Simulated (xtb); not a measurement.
xtb input (GFN2-xTB):

```bash
xtb mol.xyz --gfn 2 --sp --chrg -1 --uhf 0
```
mol.xyz:
```
5

C     -0.01075073     0.64443952    -0.00020773
C      1.14148505    -0.05703999     0.00113003
F     -1.11822560    -0.31777191    -0.00099264
H      1.19675056    -1.15149369     0.00151889
H      2.08287389     0.48704365     0.00188105
```

Output:

```
-----------------------------------------------------------
     |                   =====================                   |
     |                           x T B                           |
     |                   =====================                   |
     |                         S. Grimme                         |
     |          Mulliken Center for Theoretical Chemistry        |
     |                    University of Bonn                     |
      -----------------------------------------------------------

   xtb is free software: you can redistribute it and/or modify it under
   the terms of the GNU Lesser General Public License as published by
   the Free Software Foundation, either version 3 of the License, or
   (at your option) any later version.

   xtb is distributed in the hope that it will be useful,
   but WITHOUT ANY WARRANTY; without even the implied warranty of
   MERCHANTABILITY or FITNESS FOR A PARTICULAR PURPOSE.  See the
   GNU Lesser General Public License for more details.

   Cite this work as:
   * C. Bannwarth, E. Caldeweyher, S. Ehlert, A. Hansen, P. Pracht,
     J. Seibert, S. Spicher, S. Grimme, WIREs Comput. Mol. Sci., 2020, 11,
     e01493. DOI: 10.1002/wcms.1493

   for GFN2-xTB:
   * C. Bannwarth, S. Ehlert and S. Grimme., J. Chem. Theory Comput., 2019,
     15, 1652-1671. DOI: 10.1021/acs.jctc.8b01176
   for GFN1-xTB:
   * S. Grimme, C. Bannwarth, P. Shushkov, J. Chem. Theory Comput., 2017,
     13, 1989-2009. DOI: 10.1021/acs.jctc.7b00118
   for GFN0-xTB:
   * P. Pracht, E. Caldeweyher, S. Ehlert, S. Grimme, ChemRxiv, 2019, preprint.
     DOI: 10.26434/chemrxiv.8326202.v1
   for GFN-FF:
   * S. Spicher and S. Grimme, Angew. Chem. Int. Ed., 2020, 59, 15665-15673.
     DOI: 10.1002/anie.202004239

   for ALPB and GBSA implicit solvation:
   * S. Ehlert, M. Stahn, S. Spicher, S. Grimme, J. Chem. Theory Comput.,
     2021, 17, 4250-4261. DOI: 10.1021/acs.jctc.1c00471

   for ddCOSMO and CPCM-X implicit solvation:
   * M. Stahn, S. Ehlert, S. Grimme, J. Phys. Chem. A,
     2023, XX, XXXX-XXXX. DOI: 10.1021/acs.jpca.3c04382

   for DFT-D4:
   * E. Caldeweyher, C. Bannwarth and S. Grimme, J. Chem. Phys., 2017,
     147, 034112. DOI: 10.1063/1.4993215
   * E. Caldeweyher, S. Ehlert, A. Hansen, H. Neugebauer, S. Spicher,
     C. Bannwarth and S. Grimme, J. Chem. Phys., 2019, 150, 154122.
     DOI: 10.1063/1.5090222
   * E. Caldeweyher, J.-M. Mewes, S. Ehlert and S. Grimme, Phys. Chem. Chem. Phys.
     2020, 22, 8499-8512. DOI: 10.1039/D0CP00502A

   for sTDA-xTB:
   * S. Grimme and C. Bannwarth, J. Chem. Phys., 2016, 145, 054103.
     DOI: 10.1063/1.4959605

   in the mass-spec context:
   * V. Asgeirsson, C. Bauer and S. Grimme, Chem. Sci., 2017, 8, 4879.
[...]
         7        2.0000           -0.1883489              -5.1252
         8        2.0000           -0.1116158              -3.0372
         9        2.0000           -0.0779885              -2.1222 (HOMO)
        10                          0.0801250               2.1803 (LUMO)
        11                          0.2480678               6.7503
        12                          0.3857258              10.4961
        13                          0.5490821              14.9413
        14                          0.7760841              21.1183
      -------------------------------------------------------------
                  HL-Gap            0.1581135 Eh            4.3025 eV
             Fermi-level            0.0010682 Eh            0.0291 eV

 SCC (total)                   0 d,  0 h,  0 min,  0.007 sec
 SCC setup                      ...        0 min,  0.000 sec (  1.451%)
 Dispersion                     ...        0 min,  0.000 sec (  0.462%)
 classical contributions        ...        0 min,  0.000 sec (  0.373%)
 integral evaluation            ...        0 min,  0.000 sec (  5.531%)
 iterations                     ...        0 min,  0.006 sec ( 83.621%)
 molecular gradient             ...        0 min,  0.001 sec (  6.823%)
 printout                       ...        0 min,  0.000 sec (  1.526%)

         :::::::::::::::::::::::::::::::::::::::::::::::::::::
         ::                     SUMMARY                     ::
         :::::::::::::::::::::::::::::::::::::::::::::::::::::
         :: total energy             -10.110075614685 Eh    ::
         :: gradient norm              0.030131538528 Eh/a0 ::
         :: HOMO-LUMO gap              4.302486451928 eV    ::
         ::.................................................::
         :: SCC energy               -10.190495249524 Eh    ::
         :: -> isotropic ES            0.159628816992 Eh    ::
         :: -> anisotropic ES          0.000650817571 Eh    ::
         :: -> anisotropic XC          0.001172183212 Eh    ::
         :: -> dispersion             -0.001949524727 Eh    ::
         :: repulsion energy           0.080419634839 Eh    ::
         :: add. restraining           0.000000000000 Eh    ::
         :: total charge              -1.000000000000 e     ::
         :::::::::::::::::::::::::::::::::::::::::::::::::::::

           -------------------------------------------------
          |                Property Printout                |
           -------------------------------------------------

    * Orbital Energies and Occupations

         #    Occupation            Energy/Eh            Energy/eV
      -------------------------------------------------------------
         1        2.0000           -0.5018775             -13.6568
         2        2.0000           -0.3323670              -9.0442
         3        2.0000           -0.2793491              -7.6015
         4        2.0000           -0.2397506              -6.5239
         5        2.0000           -0.2179222              -5.9300
         6        2.0000           -0.2081550              -5.6642
         7        2.0000           -0.1883489              -5.1252
         8        2.0000           -0.1116158              -3.0372
         9        2.0000           -0.0779885              -2.1222 (HOMO)
        10                          0.0801250               2.1803 (LUMO)
        11                          0.2480678               6.7503
        12                          0.3857258              10.4961
        13                          0.5490821              14.9413
        14                          0.7760841              21.1183
      -------------------------------------------------------------
Note: The following floating-point exceptions are signalling: IEEE_DENORMAL
normal termination of xtb
                  HL-Gap            0.1581135 Eh            4.3025 eV
             Fermi-level            0.0010682 Eh            0.0291 eV

     #   Z          covCN         q      C6AA      α(0)
     1   6 C        1.755    -0.230    38.120     9.985
     2   6 C        2.835    -0.119    31.004     9.125
     3   9 F        0.781    -0.425    13.845     4.395
     4   1 H        0.924    -0.112     6.007     3.833
     5   1 H        0.925    -0.114     6.088     3.859

 Mol. C6AA /au·bohr⁶  :        410.251612
 Mol. C8AA /au·bohr⁸  :       9045.325985
 Mol. α(0) /au        :         31.195781

Wiberg/Mayer (AO) data.
largest (>0.10) Wiberg bond orders for each atom

 ---------------------------------------------------------------------------
     #   Z sym  total        # sym  WBO       # sym  WBO       # sym  WBO
 ---------------------------------------------------------------------------
     1   6 C    2.782 --     2 C    1.935     3 F    0.813
     2   6 C    3.897 --     1 C    1.935     5 H    0.968     4 H    0.953
     3   9 F    0.873 --     1 C    0.813
     4   1 H    0.987 --     2 C    0.953
     5   1 H    0.987 --     2 C    0.968
 ---------------------------------------------------------------------------

Topologies differ in total number of bonds
Writing topology from bond orders to xtbtopo.mol

molecular dipole:
                 x           y           z       tot (Debye)
 q only:       -0.056       0.127      -0.000
   full:        0.268      -0.437       0.000       1.303
molecular quadrupole (traceless):
                xx          xy          yy          xz          yz          zz
 q only:       -4.233      -0.553       1.274      -0.007      -0.000       2.959
  q+dip:       -2.718      -1.452       0.113      -0.005      -0.001       2.605
   full:       -2.891      -0.705      -0.330      -0.006       0.000       3.221

           -------------------------------------------------
          | TOTAL ENERGY              -10.110075614685 Eh   |
          | GRADIENT NORM               0.030131538528 Eh/α |
          | HOMO-LUMO GAP               4.302486451928 eV   |
           -------------------------------------------------

------------------------------------------------------------------------
------------------------------------------------------------------------
 total:
 SCF:
```
